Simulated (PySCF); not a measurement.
# PBE0/STO-6G run of SiH2F2 (SiF2H2)

What is the vertical ionisation energy of SiH2F2 (SiF2H2) at PBE0/STO-6G? 

Program for the calculation: PySCF 2.14.0.

5 further runs of the same task are left out: 5 set aside as unsound or not needed.

**1. The molecule**

SiH2F2 has 5 atoms, charge 0, and is taken as a singlet. SMILES: `[H][Si]([H])(F)F`. The shape is that of a GFN2-xTB optimisation.

Bond lengths: Si1–F2 1.594 Å, Si1–F3 1.594 Å, Si1–H4 1.442 Å, Si1–H5 1.443 Å. Angles: F2–Si1–F3 103.0°, F2–Si1–H4 107.9°, F2–Si1–H5 107.9°, F3–Si1–H4 107.9°, F3–Si1–H5 108.0°, H4–Si1–H5 120.8°.

**2. A single-point energy at PBE0/STO-6G**

calc.py reads:

```python
from pyscf import gto, dft

system = gto.M(
    atom='''
Si  -0.091360   0.000560  -0.064290
F    0.009240  -0.018840   1.526500
F    1.436020   0.010630  -0.519740
H   -0.680140   1.257800  -0.455540
H   -0.673740  -1.250150  -0.486920
''',
    basis='sto-6g',
    max_memory=1860,
    verbose=4,
)

calc0 = dft.RKS(system)
calc0.xc = 'pbe0'
calc0.conv_tol = 1e-10
calc0.grids.level = 5
calc0.kernel()
if not calc0.converged:
    calc0 = calc0.newton().run(calc0.mo_coeff, calc0.mo_occ)

e_final = calc0.e_tot
print('Final energy', e_final)
```

The run is started by

```console
$ OMP_NUM_THREADS=1 python calc.py
```

The log of the run:

```text
PySCF version 2.14.0

[INPUT] num. atoms = 5
[INPUT] num. electrons = 34
[INPUT] charge = 0
[INPUT] spin (= nelec alpha-beta = 2S) = 0
[INPUT] symmetry False subgroup None
[INPUT] Mole.unit = angstrom
[INPUT] Symbol           X                Y                Z      unit          X                Y                Z       unit  Magmom
[INPUT]  1 Si    -0.091360000000   0.000560000000  -0.064290000000 AA   -0.172645378740   0.001058246630  -0.121490492548 Bohr   0.0
[INPUT]  2 F      0.009240000000  -0.018840000000   1.526500000000 AA    0.017461069391  -0.035602440187   2.884666929149 Bohr   0.0
[INPUT]  3 F      1.436020000000   0.010630000000  -0.519740000000 AA    2.713684509398   0.020087788704  -0.982166255981 Bohr   0.0
[INPUT]  4 H     -0.680140000000   1.257800000000  -0.455540000000 AA   -1.285278326362   2.376897519478  -0.860845838784 Bohr   0.0
[INPUT]  5 H     -0.673740000000  -1.250150000000  -0.486920000000 AA   -1.273184079164  -2.362441114625  -0.920145444573 Bohr   0.0

nuclear repulsion = 119.076698522689
number of shells = 13
number of NR pGTOs = 126
number of NR cGTOs = 21
basis = sto-6g
ecp = {}

******** <class 'pyscf.dft.rks.RKS'> ********
method = RKS
initial guess = minao
damping factor = 0
level_shift factor = 0
DIIS = <class 'pyscf.scf.diis.CDIIS'>
diis_start_cycle = 1
diis_space = 8
diis_damp = 0
SCF conv_tol = 1e-10
SCF conv_tol_grad = None
SCF max_cycles = 50
direct_scf = True
direct_scf_tol = 1e-13
XC library pyscf.dft.libxc version 7.0.0
    S. Lehtola, C. Steigemann, M. J.T. Oliveira, and M. A.L. Marques.,  SoftwareX 7, 1–5 (2018)
XC functionals = pbe0
radial grids:
    Treutler-Ahlrichs [JCP 102, 346 (1995); DOI:10.1063/1.469408] (M4) radial grids

becke partition: Becke, JCP 88, 2547 (1988); DOI:10.1063/1.454033
pruning grids: <function nwchem_prune>
grids dens level: 5
symmetrized grids: False
atomic radii adjust function: <function treutler_atomic_radii_adjust>
small_rho_cutoff = 0
Set gradient conv threshold to 1e-05
Initial guess from minao.
tot grids = 178392
init E= -488.074724619036
  HOMO = -0.374806866858244  LUMO = 0.137766736196445  gap/eV = 13.94784
cycle= 1 E= -487.891433260059  delta_E= 0.183  |g|= 0.521  |ddm|= 2.44
  HOMO = -0.0682674328137837  LUMO = 0.22765811147376  gap/eV = 8.05254
cycle= 2 E= -487.908659613319  delta_E= -0.0172  |g|= 0.559  |ddm|= 1.89
  HOMO = -0.195636632056951  LUMO = 0.285471208052689  gap/eV = 13.09161
cycle= 3 E= -488.018909770952  delta_E= -0.11  |g|= 0.0153  |ddm|= 0.92
  HOMO = -0.196306922820397  LUMO = 0.285147267065409  gap/eV = 13.10104
cycle= 4 E= -488.018995283006  delta_E= -8.55e-05  |g|= 0.00453  |ddm|= 0.0343
  HOMO = -0.19778299327291  LUMO = 0.285616123654217  gap/eV = 13.15396
cycle= 5 E= -488.019005267586  delta_E= -9.98e-06  |g|= 0.000242  |ddm|= 0.0109
  HOMO = -0.197697441595326  LUMO = 0.285651555937406  gap/eV = 13.15260
cycle= 6 E= -488.019005303176  delta_E= -3.56e-08  |g|= 2.74e-05  |ddm|= 0.000641
  HOMO = -0.197690476021646  LUMO = 0.285647772021891  gap/eV = 13.15230
cycle= 7 E= -488.019005303468  delta_E= -2.93e-10  |g|= 1.44e-05  |ddm|= 7.49e-05
  HOMO = -0.19769034921447  LUMO = 0.285647633236257  gap/eV = 13.15230
cycle= 8 E= -488.019005303553  delta_E= -8.46e-11  |g|= 8.06e-07  |ddm|= 2.66e-05
  HOMO = -0.197690465662777  LUMO = 0.285647647086745  gap/eV = 13.15230
Extra cycle  E= -488.019005303554  delta_E= -6.82e-13  |g|= 7.16e-07  |ddm|= 2.79e-06
converged SCF energy = -488.019005303554
Final energy -488.01900530355374
```

It took 5.7 s on 1 thread of Intel Xeon Platinum 8488C (Sapphire Rapids), shared host; peak memory 0.21 GiB.

**3. The doublet cation, same level**

job.py reads:

```python
from pyscf import gto, dft

system = gto.M(
    atom='''
Si    -0.172645     0.001058    -0.121490
F      0.017461    -0.035602     2.884667
F      2.713685     0.020088    -0.982166
H     -1.285278     2.376898    -0.860846
H     -1.273184    -2.362441    -0.920145
''',
    unit='bohr',
    max_memory=1860,
    charge=1,
    basis='sto-6g',
    spin=1,
    verbose=4,
)

mf = dft.UKS(system, xc='pbe0')
mf.grids.level = 5
mf.conv_tol = 1e-10
mf.kernel()
if not mf.converged:
    mf = mf.newton().run(mf.mo_coeff, mf.mo_occ)

e_tot = mf.e_tot
print('E = %.10f Eh' % e_tot)
```

The run is started by

```console
$ OMP_NUM_THREADS=1 python job.py
```

The log of the run:

```text
PySCF version 2.14.0

[... 102 lines left out ...]
converged SCF energy = -487.690011622088  <S^2> = 0.75449497  2S+1 = 2.0044899
E = -487.6900116221 Eh
```

It took 6.3 s on 1 thread of Intel Xeon Platinum 8488C (Sapphire Rapids), shared host; peak memory 0.21 GiB.

**4. Summary of results**

At PBE0/STO-6G:

| quantity | value |
| --- | --- |
| singlet SiH2F2: total energy | -488.01901 Eh |
| singlet SiH2F2: dipole moment | 1.28 D |
| singlet SiH2F2: HOMO energy | -5.38 eV |
| singlet SiH2F2: LUMO energy | 7.77 eV |
| singlet SiH2F2: HOMO–LUMO gap | 13.15 eV |
| doublet cation: total energy | -487.69001 Eh |
| doublet cation: HOMO energy (highest over α and β) | -14.49 eV |
| doublet cation: LUMO energy (lowest over α and β) | -12.47 eV |
| doublet cation: ⟨S²⟩ | 0.754 |
| vertical ionisation energy (to the doublet cation) | 8.952 eV |

**Reading.** Removing an electron at fixed nuclei costs 8.95 eV (206 kcal/mol). The negative HOMO energy of the first species, 5.38 eV, lies 3.57 eV below that difference. In a minimal basis such a difference can be off by several eV, whatever the method.
